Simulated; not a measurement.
System: cubic perovskite BaSnO3. Method: PBE+SOC (PAW).

Run with plane-wave cutoff 520 eV, 8×8×8 k mesh, Fermi–Dirac smearing 0.01 eV, PAW data made under PBE.

A third-order Birch–Murnaghan fit to the energies gives V0 = 14.563 Å³/atom, B0 = 133 GPa, B′ = 5.3.

```tsv
V (Å³/atom)	P (GPa)
13.689	___
13.981	6.06
14.272	2.85
14.563	0.00
14.854	___
15.146	___
15.437	___
```

**Question.** Estimate the withheld pressures from this fit; the answers are the runs' own values.

**Answer.** 
- 13.689, P (GPa): 9.68
- 14.854, P (GPa): -2.53
- 15.146, P (GPa): -4.74
- 15.437, P (GPa): -6.66

The formula P = (3/2) B0 (x^(7/3) − x^(5/3)) [1 + (3/4)(B′ − 4)(x^(2/3) − 1)] with x = V0/V meets the computed pressures within 0.04 GPa when these rounded values are put in.

Measured, for comparison: equilibrium volume per atom 13.95 Å³/atom (temperature not stated, not corrected to a static lattice; as tabulated in Lee et al. (2017), arXiv:1707.09778). Computed less measured: equilibrium volume per atom +4.4 %.

Note: the relaxation could not lower the start's symmetry, so the cell can be a saddle point above a distorted one.

The program is a code for electronic structure.
